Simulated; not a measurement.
SnTe (rock salt, Fm-3m), DFT-PBE with PAW potentials, all energies at zero smearing, with the estimated change up to a 700 eV cutoff added, with one set of potentials and settings (totals compare only within such a set). Cell of 2 atoms (1 Sn, 1 Te): -13004.747 eV.

```json
[
 {"element": "Sn", "reference phase": "Fd-3m, 2 atoms in the cell", "E (eV/atom)": "-6024.2128"},
 {"element": "Te", "reference phase": "P3_221, 3 atoms in the cell", "E (eV/atom)": "-6979.9590"}
]
```

Formation energy per atom, worked out: (-13004.747 − 1×(-6024.2128) − 1×(-6979.9590))/2 = -0.288 eV/atom (-28 kJ per mol of atoms), at 0 K, without zero-point energy or fitted corrections.

Measured, for comparison: ΔH_f (eV/atom) -0.31 [room temperature; 298 K; as given in Amanda Wang, Ryan Kingsbury, Matthew McDermott et al., Scientific Reports (2021), doi:10.1038/s41598-021-94550-5] against -0.29. The calculation is for a static lattice.

The cell was relaxed with PBE under the symmetry of its start. The references are the lowest solids computed at this level, not always the standard phases. Scalar-relativistic: spin–orbit coupling is off unless named, which matters more the heavier the elements.

Potentials: the later of the program's two PAW sets.
